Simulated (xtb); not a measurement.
# GFN2-xTB run of C5H8 (Bicyclo[2.1.0]pentane)

Aim: the vertical singlet–triplet gap of C5H8 (Bicyclo[2.1.0]pentane) at GFN2-xTB, from 2 runs. 

The results are computed with xtb 6.7.1.

9 further runs of the same task are left out: 9 set aside as unsound or not needed.

**What was measured.**

From NIST CCCBDB, for the gas: dipole moment 0.26 D.

The results are compared with them further down.

## Step 1: The molecule

C5H8 has 13 atoms, charge 0, and is taken as a singlet. SMILES: `C1CC2CC12`. The coordinates come from a PBE0-D4/def2-TZVP relaxation.

Bond lengths: C1–C2 1.553 Å, C2–C3 1.523 Å, C3–C4 1.492 Å, C1–C5 1.523 Å, C3–C5 1.522 Å, C4–C5 1.492 Å, C1–H6 1.094 Å, C1–H7 1.090 Å, C2–H8 1.090 Å, C2–H9 1.094 Å, C3–H10 1.083 Å, C4–H11 1.084 Å, C4–H12 1.087 Å, C5–H13 1.083 Å. Some angles: C1–C2–C3 89.4°, C2–C1–C5 89.4°, C2–C3–C4 109.9°, C2–C3–C5 90.6°, C4–C3–C5 59.3°, C3–C4–C5 61.3°, C1–C5–C3 90.6°, C1–C5–C4 109.9°, C3–C5–C4 59.3°, C1–C2–H8 111.9°.

## Step 2: Energy and forces at GFN2-xTB

.CHRG reads:

```
0
```

.UHF reads:

```
0
```

mol.coord reads:

```
$coord
     -1.503711769148      1.325472801074     -1.223729946524  c
     -1.725905766882     -1.510968317467     -0.503744293041  c
      0.357328312905     -1.148499949503      1.447473519680  c
      2.683108740789     -0.160664515116      0.195057530584  c
      0.575062556985      1.631192693516      0.741925373789  c
     -0.969580680023      1.763908159248     -3.171546252221  h
     -3.217485494310      2.371303930225     -0.760066744586  h
     -3.555859854186     -1.948250942705      0.336390147445  h
     -1.334430102904     -2.893435258460     -1.989371383177  h
      0.423185268349     -2.011613459664      3.301351539721  h
      4.325110667737      0.018065781751      1.405880647677  h
      3.107862481821     -0.686480809293     -1.745464432272  h
      0.835315638868      3.249988783654      1.965825395664  h
$end
```

Run with:

```console
$ xtb --grad --json --gfn 2 -- mol.coord | tee out.txt
```

Standard output:

```text
* xtb version 6.7.1
[...]
          :  # basis functions                  28          :
[...]
          :  # electrons                        28          :
[...]
          :  Hamiltonian                  GFN2-xTB          :
[...]
          :  net charge                          0          :
          :  unpaired electrons                  0          :
[...]
   *** convergence criteria satisfied after 9 iterations ***
[...]
         ::                     SUMMARY                     ::
         :::::::::::::::::::::::::::::::::::::::::::::::::::::
         :: total energy             -14.734149060542 Eh    ::
         :: gradient norm              0.015110001777 Eh/a0 ::
         :: HOMO-LUMO gap              8.699531690684 eV    ::
         ::.................................................::
         :: SCC energy               -14.959056513884 Eh    ::
         :: -> isotropic ES            0.001847990163 Eh    ::
         :: -> anisotropic ES          0.002861909132 Eh    ::
         :: -> anisotropic XC          0.009545989060 Eh    ::
         :: -> dispersion             -0.006693544698 Eh    ::
         :: repulsion energy           0.224907453342 Eh    ::
         :: add. restraining           0.000000000000 Eh    ::
         :: total charge              -0.000000000000 e     ::
         :::::::::::::::::::::::::::::::::::::::::::::::::::::
[...]
        14        2.0000           -0.3878860             -10.5549 (HOMO)
        15                         -0.0681841              -1.8554 (LUMO)
[...]
     #   Z          covCN         q      C6AA      α(0)
     1   6 c        3.991    -0.056    21.507     6.589
     2   6 c        3.991    -0.056    21.507     6.589
     3   6 c        4.042    -0.028    20.985     6.507
     4   6 c        3.818    -0.065    21.731     6.634
     5   6 c        4.042    -0.028    20.985     6.507
     6   1 h        0.924     0.030     2.592     2.518
     7   1 h        0.924     0.032     2.557     2.500
     8   1 h        0.924     0.032     2.557     2.500
     9   1 h        0.924     0.030     2.592     2.518
    10   1 h        0.925     0.022     2.709     2.574
    11   1 h        0.925     0.032     2.565     2.504
    12   1 h        0.925     0.035     2.519     2.482
    13   1 h        0.925     0.022     2.709     2.574
[...]
     #   Z sym  total        # sym  WBO       # sym  WBO       # sym  WBO
 ---------------------------------------------------------------------------
     1   6 c    3.993 --     5 c    1.002     2 c    1.001     7 h    0.981
                             6 h    0.978
     2   6 c    3.993 --     3 c    1.002     1 c    1.001     8 h    0.981
                             9 h    0.978
     3   6 c    3.931 --     2 c    1.002     4 c    0.977    10 h    0.973
                             5 c    0.951
     4   6 c    3.949 --    11 h    0.980     3 c    0.977     5 c    0.977
                            12 h    0.977
     5   6 c    3.931 --     1 c    1.002     4 c    0.977    13 h    0.973
                             3 c    0.951
     6   1 h    0.999 --     1 c    0.978
     7   1 h    0.999 --     1 c    0.981
     8   1 h    0.999 --     2 c    0.981
[...]
molecular dipole:
                 x           y           z       tot (Debye)
 q only:       -0.032      -0.009      -0.045
   full:       -0.038       0.010       0.029       0.124
molecular quadrupole (traceless):
[...]
          | TOTAL ENERGY              -14.734149060542 Eh   |
          | GRADIENT NORM               0.015110001777 Eh/α |
          | HOMO-LUMO GAP               8.699531690684 eV   |
           -------------------------------------------------
[...]
```

Standard error:

```text
normal termination of xtb
```

Run time: 0.042 s. Hardware: 1 thread of Intel Xeon Platinum 8259CL at 2.50GHz (Skylake/Cascade Lake), shared host.

## Step 3: The triplet at the same level

input.inp reads:

```
$chrg 0
$spin 2
$end
```

in.coord reads:

```
$coord angs
    -0.7957300     0.7014100    -0.6475700  C
    -0.9133100    -0.7995700    -0.2665700  C
     0.1890900    -0.6077600     0.7659700  C
     1.4198400    -0.0850200     0.1032200  C
     0.3043100     0.8631900     0.3926100  C
    -0.5130800     0.9334200    -1.6783100  H
    -1.7026200     1.2548400    -0.4022100  H
    -1.8816800    -1.0309700     0.1780100  H
    -0.7061500    -1.5311400    -1.0527300  H
     0.2239400    -1.0645000     1.7470000  H
     2.2887500     0.0095600     0.7439600  H
     1.6446100    -0.3632700    -0.9236600  H
     0.4420300     1.7198200     1.0402700  H
$end
```

Run with:

```console
$ xtb in.coord --grad -I input.inp > in.out 2> xtb.err
```

Standard output:

```text
* xtb version 6.7.1
[...]
          :  # basis functions                  28          :
[...]
          :  # electrons                        28          :
[...]
          :  Hamiltonian                  GFN2-xTB          :
[...]
          :  net charge                          0          :
          :  unpaired electrons                  2          :
[...]
   *** convergence criteria satisfied after 9 iterations ***
[...]
         ::                     SUMMARY                     ::
         :::::::::::::::::::::::::::::::::::::::::::::::::::::
         :: total energy             -14.410897088840 Eh    ::
         :: gradient norm              0.387576933227 Eh/a0 ::
         :: HOMO-LUMO gap              2.878181101107 eV    ::
         ::.................................................::
         :: SCC energy               -14.635804542188 Eh    ::
         :: -> isotropic ES            0.003616404255 Eh    ::
         :: -> anisotropic ES          0.002173356773 Eh    ::
         :: -> anisotropic XC          0.010536333046 Eh    ::
         :: -> dispersion             -0.006643102378 Eh    ::
         :: repulsion energy           0.224907453348 Eh    ::
         :: add. restraining           0.000000000000 Eh    ::
         :: total charge              -0.000000000000 e     ::
         :::::::::::::::::::::::::::::::::::::::::::::::::::::
[...]
        15        1.0000           -0.0610727              -1.6619 (HOMO)
        16                          0.0446985               1.2163 (LUMO)
[...]
     #   Z          covCN         q      C6AA      α(0)
     1   6 C        3.991    -0.053    21.450     6.580
     2   6 C        3.991    -0.053    21.450     6.580
     3   6 C        4.042    -0.022    20.877     6.490
     4   6 C        3.818    -0.125    22.888     6.809
     5   6 C        4.042    -0.022    20.877     6.490
     6   1 H        0.924     0.053     2.279     2.361
     7   1 H        0.924     0.028     2.612     2.527
     8   1 H        0.924     0.028     2.612     2.527
     9   1 H        0.924     0.053     2.279     2.361
    10   1 H        0.925     0.024     2.678     2.559
    11   1 H        0.925     0.016     2.792     2.613
    12   1 H        0.925     0.048     2.341     2.393
    13   1 H        0.925     0.024     2.678     2.559
[...]
     #   Z sym  total        # sym  WBO       # sym  WBO       # sym  WBO
 ---------------------------------------------------------------------------
     1   6 C    3.983 --     5 C    1.059     7 H    0.978     6 H    0.942
                             2 C    0.894
     2   6 C    3.983 --     3 C    1.059     8 H    0.978     9 H    0.942
                             1 C    0.894
     3   6 C    3.456 --     2 C    1.059    10 H    0.971     4 C    0.869
                             5 C    0.435
     4   6 C    3.723 --    11 H    0.978    12 H    0.927     5 C    0.869
                             3 C    0.869
     5   6 C    3.456 --     1 C    1.059    13 H    0.971     4 C    0.869
                             3 C    0.435
     6   1 H    0.995 --     1 C    0.942
     7   1 H    0.999 --     1 C    0.978
     8   1 H    0.999 --     2 C    0.978
[...]
molecular dipole:
                 x           y           z       tot (Debye)
 q only:       -0.249      -0.032      -0.204
   full:       -0.340      -0.015      -0.164       0.960
molecular quadrupole (traceless):
[...]
          | TOTAL ENERGY              -14.410897088840 Eh   |
          | GRADIENT NORM               0.387576933227 Eh/α |
          | HOMO-LUMO GAP               2.878181101107 eV   |
           -------------------------------------------------
[...]
```

Standard error:

```text
normal termination of xtb
```

Run time: 0.042 s. Hardware: 1 thread of Intel Xeon Platinum 8259CL at 2.50GHz (Skylake/Cascade Lake), shared host.

## Step 4: What came out

Level: GFN2-xTB.

```
                                        quantity          value
                           singlet: total energy   -14.73415 Eh
                          singlet: dipole moment         0.12 D
                            singlet: HOMO energy      -10.55 eV
                            singlet: LUMO energy       -1.86 eV
                          singlet: HOMO–LUMO gap        8.70 eV
                      singlet: dispersion energy  -17.57 kJ/mol
               singlet: largest force on an atom     0.341 eV/Å
         singlet: mean polarisability (D4 model)     53.0 bohr³
                           triplet: total energy   -14.41090 Eh
                          triplet: dipole moment         0.96 D
            triplet: HOMO energy (partly filled)       -1.66 eV
                            triplet: LUMO energy        1.22 eV
                      triplet: dispersion energy  -17.44 kJ/mol
               triplet: largest force on an atom    13.298 eV/Å
         triplet: mean polarisability (D4 model)     52.8 bohr³
vertical energy of the triplet above the singlet       8.796 eV
```

What this shows: The method runs without spin polarisation, so open shells lack the exchange term that lowers high spin: such gaps come out too high and can have the wrong sign. The largest force (singlet) is 0.34 eV/Å: the shape isn't a stationary point for this species at this level. At this shape the triplet lies 8.80 eV (849 kJ/mol) above the singlet. Experiment gives 0.26 D for the dipole moment (NIST CCCBDB), so the computed value is 0.14 D (52 %) too low.
